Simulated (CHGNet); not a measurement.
**Rock-salt RbCl**

Computed with the machine-learned potential CHGNet-r²SCAN (trained on r²SCAN data).

Cell (relaxed at this level):

```yaml
crystal:
  lattice:
    - [0.00000, 3.28372, 3.28372]
    - [3.28372, 0.00000, 3.28372]
    - [3.28372, 3.28372, 0.00000]
  atoms:
    - { symbol: Rb, position: [0.00000, 0.00000, 0.00000] }
    - { symbol: Cl, position: [0.50000, 0.50000, 0.50000] }
```

```json
{
  "lattice_parameter_a": "6.567 Å",
  "equilibrium_volume_per_atom": "35.41 Å³/atom"
}
```

Measured, for comparison: lattice constant a 6.532 Å, equilibrium volume per atom 34.84 Å³/atom (low temperature, zero-point motion not removed; as tabulated in Doll and Stoll (1998), arXiv:cond-mat/9801031). Computed (rounded) less measured: lattice constant a +0.5 %, equilibrium volume per atom +1.6 %.

A machine-learned potential is trained on density-functional data: it inherits that level's misses and adds fitting errors of its own.
